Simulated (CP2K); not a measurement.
**C2H3ClO (acetyl chloride): HF/3-21G**

Aim: the vertical singlet–triplet gap of C2H3ClO (acetyl chloride) at HF/3-21G, from 2 runs. 

The calculation is run with CP2K 2026.2.

6 further runs of the same task are left out: 4 that didn't finish, 2 set aside as unsound or not needed.

**Measured values to compare with.**

From NIST CCCBDB, for the gas: dipole moment 2.72 D.

How close the calculation comes is told below.

## Step 1: The molecule

C2H3ClO: 7 atoms, total charge 0, spin state singlet. SMILES: `CC(=O)Cl`. Geometry: relaxed at PBE0-D4/def2-TZVP.

Bond lengths: C1–C2 1.491 Å, C2–O3 1.179 Å, C2–Cl4 1.794 Å, C1–H5 1.089 Å, C1–H6 1.091 Å, C1–H7 1.091 Å. Angles: C1–C2–O3 127.8°, C1–C2–Cl4 111.8°, O3–C2–Cl4 120.4°, C2–C1–H5 109.4°, C2–C1–H6 109.4°, C2–C1–H7 109.4°, H5–C1–H6 110.6°, H5–C1–H7 110.6°, H6–C1–H7 107.3°.

## Step 2: A single-point energy at HF/3-21G

molecule.xyz

```xyz
7

C      0.144710     0.666770     0.108700
C      0.017280    -0.815930     0.021550
O      0.681540    -1.630880     0.555040
Cl    -1.337090    -1.306820    -1.047030
H      0.973300     0.921250     0.767410
H     -0.788440     1.089970     0.484050
H      0.308710     1.075650    -0.889730
```

gas.inp

```
&global
 project_name gas
 run_type ENERGY
 print_level MEDIUM
&end

&force_eval
 method Quickstep
 &dft
  basis_set_file_name ./3_21g.basis
  potential_file_name POTENTIAL
  &qs
   method GAPW
   eps_default 1.0E-10
  &end
  &mgrid
   cutoff 280
   rel_cutoff 50
   ngrids 4
  &end
  &poisson
   periodic NONE
   poisson_solver MULTIPOLE
  &end
  &scf
   scf_guess ATOMIC
   eps_scf 1.0E-07
   max_scf 150
   added_mos 5
   &diagonalization
    algorithm STANDARD
   &end
   &mixing
    method DIRECT_P_MIXING
    alpha 0.4
   &end
  &end
  &xc
   &xc_functional NONE
   &end
   &hf
    fraction 1
    &screening
     eps_schwarz 1.0E-10
    &end
    &memory
     max_memory 1050
    &end
   &end
  &end
  &print
   &moments
    periodic F
    reference COM
    max_moment 1
   &end
   &mo ON
    energies T
    occupation_numbers T
    ndigits 6
    &each
     qs_scf 0
    &end
    add_last NUMERIC
   &end
   &lowdin ON
   &end
   &hirshfeld OFF
   &end
  &end
 &end
 &subsys
  &cell
   abc 9.3 9.7 8.8
   periodic NONE
  &end
  &topology
   coord_file_name molecule.xyz
   coord_file_format XYZ
   &center_coordinates
   &end
  &end
  &kind C
   basis_set 3-21G
   potential ALL
   lebedev_grid 194
   radial_grid 100
  &end
  &kind O
   basis_set 3-21G
   potential ALL
   lebedev_grid 194
   radial_grid 100
  &end
  &kind Cl
   basis_set 3-21G
   potential ALL
   lebedev_grid 194
   radial_grid 100
  &end
  &kind H
   basis_set 3-21G
   potential ALL
   lebedev_grid 194
   radial_grid 100
  &end
 &end
&end
```

Started as:

```bash
OMP_NUM_THREADS=1 cp2k.psmp -i gas.inp > gas.out 2>&1
```

Output:

```text
CP2K| version string:                                       CP2K version 2026.2
[...]
 GLOBAL| Method name                                                        CP2K
[...]
 GLOBAL| Run type                                                         ENERGY
[...]
 DFT| Spin restricted Kohn-Sham (RKS) calculation                            RKS
 DFT| Multiplicity                                                             1
[...]
 DFT| Charge                                                                   0
[...]
 QS| Method:                                                                GAPW
[...]
 QS| Density cutoff [a.u.]:                                                140.0
[...]
 QS| Relative density cutoff [a.u.]:                                        25.0
[...]
                             - Atoms:                                          7
[...]
                             - Spherical basis functions:                     46
[...]
 Number of electrons:                                                         40
[...]
     1 P_Mix/Diag. 0.40E+00    0.7     0.71406959      -609.8455792863 -6.10E+02
[...]
    20 DIIS/Diag.  0.51E-07    0.2     0.00000003      -608.7818249461 -1.14E-13
  *** SCF run converged in    20 steps ***
[...]
  Overlap energy of the core charge distribution:               0.00000687006727
  Self energy of the core charge distribution:               -334.20946173928837
  Core Hamiltonian energy:                                   -282.49756322314198
  Hartree energy:                                              99.97990055883093
  Exchange-correlation energy:                                  0.00000000000000
  Hartree-Fock Exchange energy:                               -47.09536156161838
[...]
                     Mulliken Population Analysis
 #  Atom  Element  Kind  Atomic population                           Net charge
       1     C        1          6.675642                             -0.675642
       2     C        1          5.669322                              0.330678
       3     O        2          8.473391                             -0.473391
       4     Cl       3         16.986444                              0.013556
       5     H        4          0.730624                              0.269376
       6     H        4          0.732173                              0.267827
       7     H        4          0.732404                              0.267596
 # Total charge                             40.000000                 -0.000000
[...]
  Dipole moment [Debye]
    X=  0.3790105E+00 Y=  0.3294103E+01 Z=  0.2705566E+00  Total=      3.3268553
 ENERGY| Total FORCE_EVAL ( QS ) energy [hartree]           -608.781824946077677
[...]
```

Wall time 4.5 s (1 thread of Arm Neoverse V2, shared host); peak memory 0.43 GiB.

## Step 3: The triplet, same level

qs.inp

```
&GLOBAL
    PROJECT_NAME qs
    RUN_TYPE ENERGY
    PRINT_LEVEL MEDIUM
&END

&FORCE_EVAL
    METHOD Quickstep
    &DFT
        BASIS_SET_FILE_NAME ./3_21g.basis
        POTENTIAL_FILE_NAME POTENTIAL
        CHARGE 0
        MULTIPLICITY 3
        SPIN_POLARIZED T
        # Quickstep
        &QS
            METHOD GAPW
            EPS_DEFAULT 1.0E-10
        &END
        # plane-wave cutoff in Ry
        &MGRID
            CUTOFF 280
            REL_CUTOFF 50
            NGRIDS 4
        &END
        # isolated system
        &POISSON
            PERIODIC NONE
            POISSON_SOLVER MULTIPOLE
        &END
        &SCF
            SCF_GUESS ATOMIC
            EPS_SCF 1.0E-07
            MAX_SCF 80
            ADDED_MOS 3
            &DIAGONALIZATION
                ALGORITHM STANDARD
            &END
            &MIXING
                METHOD DIRECT_P_MIXING
                ALPHA 0.4
            &END
        &END
        &XC
            &XC_FUNCTIONAL NONE
            &END
            &HF
                FRACTION 1
                &SCREENING
                    EPS_SCHWARZ 1.0E-10
                    SCREEN_ON_INITIAL_P F
                &END
                &INTERACTION_POTENTIAL
                    POTENTIAL_TYPE COULOMB
                &END
                &MEMORY
                    MAX_MEMORY 1050
                &END
            &END
        &END
        &PRINT
            &MOMENTS
                PERIODIC F
                REFERENCE COM
                MAX_MOMENT 1
            &END
            &MO ON
                ENERGIES T
                OCCUPATION_NUMBERS T
                NDIGITS 6
                &EACH
                    QS_SCF 0
                &END
                ADD_LAST NUMERIC
            &END
            &LOWDIN ON
            &END
            &HIRSHFELD OFF
            &END
            &MO_MOLDEN ON
                NDIGITS 8
            &END
        &END
    &END
    # structure
    &SUBSYS
        &CELL
            ABC [angstrom] 9.3 9.7 8.8
            PERIODIC NONE
        &END
        &COORD
            C      0.144710     0.666770     0.108700
            C      0.017280    -0.815930     0.021550
            O      0.681540    -1.630880     0.555040
            Cl    -1.337090    -1.306820    -1.047030
            H      0.973300     0.921250     0.767410
            H     -0.788440     1.089970     0.484050
            H      0.308710     1.075650    -0.889730
        &END
        &TOPOLOGY
            &CENTER_COORDINATES
            &END
        &END
        &KIND C
            BASIS_SET 3-21G
            POTENTIAL ALL
            LEBEDEV_GRID 194
            RADIAL_GRID 100
        &END
        &KIND O
            BASIS_SET 3-21G
            POTENTIAL ALL
            LEBEDEV_GRID 194
            RADIAL_GRID 100
        &END
        &KIND Cl
            BASIS_SET 3-21G
            POTENTIAL ALL
            LEBEDEV_GRID 194
            RADIAL_GRID 100
        &END
        &KIND H
            BASIS_SET 3-21G
            POTENTIAL ALL
            LEBEDEV_GRID 194
            RADIAL_GRID 100
        &END
    &END
&END
```

Started as:

```bash
OMP_NUM_THREADS=1 cp2k.psmp qs.inp > qs.out
```

Output:

```text
CP2K| version string:                                       CP2K version 2026.2
[...]
 GLOBAL| Method name                                                        CP2K
[...]
 GLOBAL| Run type                                                         ENERGY
[...]
 DFT| Spin unrestricted (spin-polarized) Kohn-Sham calculation               UKS
 DFT| Multiplicity                                                             3
[...]
 DFT| Charge                                                                   0
[...]
 QS| Method:                                                                GAPW
[...]
 QS| Density cutoff [a.u.]:                                                140.0
[...]
 QS| Relative density cutoff [a.u.]:                                        25.0
[...]
                             - Atoms:                                          7
[...]
                             - Spherical basis functions:                     46
[...]
 Number of electrons:                                                         21
[...]
     1 P_Mix/Diag. 0.40E+00    0.7     0.38669240      -609.9634780297 -6.10E+02
[...]
    25 DIIS/Diag.  0.36E-06    0.3     0.00000010      -608.6500187552 -4.55E-13
  *** SCF run converged in    25 steps ***
[...]
  Overlap energy of the core charge distribution:               0.00000687006727
  Self energy of the core charge distribution:               -334.20946173928837
  Core Hamiltonian energy:                                   -282.11216193147277
  Hartree energy:                                              99.78633914807911
  Exchange-correlation energy:                                  0.00000000000000
  Hartree-Fock Exchange energy:                               -47.19695347401786
[...]
  Ideal and single determinant S**2 :                    2.000000       2.015691
[...]
                     Mulliken Population Analysis
 #  Atom  Element  Kind  Atomic population (alpha,beta) Net charge  Spin moment
       1     C        1         3.250399     3.338010    -0.588408    -0.087611
       2     C        1         3.340002     2.600407     0.059591     0.739595
       3     O        2         4.694519     3.586991    -0.281509     1.107528
       4     Cl       3         8.525987     8.392568     0.081444     0.133419
       5     H        4         0.379527     0.380033     0.240440    -0.000505
       6     H        4         0.404595     0.351007     0.244397     0.053588
       7     H        4         0.404971     0.350984     0.244045     0.053986
 # Total charge and spin       21.000000    19.000000    -0.000000     2.000000
[...]
  Dipole moment [Debye]
    X=  0.6882849E+00 Y=  0.1977483E+01 Z=  0.5281097E+00  Total=      2.1594152
 ENERGY| Total FORCE_EVAL ( QS ) energy [hartree]           -608.650018755237397
[...]
```

It took 7.8 s on 1 thread of Arm Neoverse V2, shared host; peak memory 0.45 GiB.

## Step 4: Outcome

Level: HF/3-21G.

```
                                        quantity          value
                           singlet: total energy  -608.78182 Eh
                          singlet: dipole moment         3.33 D
                            singlet: HOMO energy      -12.13 eV
                            singlet: LUMO energy        3.61 eV
                          singlet: HOMO–LUMO gap       15.74 eV
                           triplet: total energy  -608.65002 Eh
                          triplet: dipole moment         2.16 D
     triplet: HOMO energy (highest over α and β)       -7.85 eV
      triplet: LUMO energy (lowest over α and β)        0.56 eV
                                   triplet: ⟨S²⟩          2.016
vertical energy of the triplet above the singlet       3.587 eV
```

**Reading.** At this shape the triplet lies 3.59 eV (346 kJ/mol) above the singlet. At HF/3-21G: The measured dipole moment is 2.72 D (NIST CCCBDB); the computed value is 0.61 D (22 %) too high.
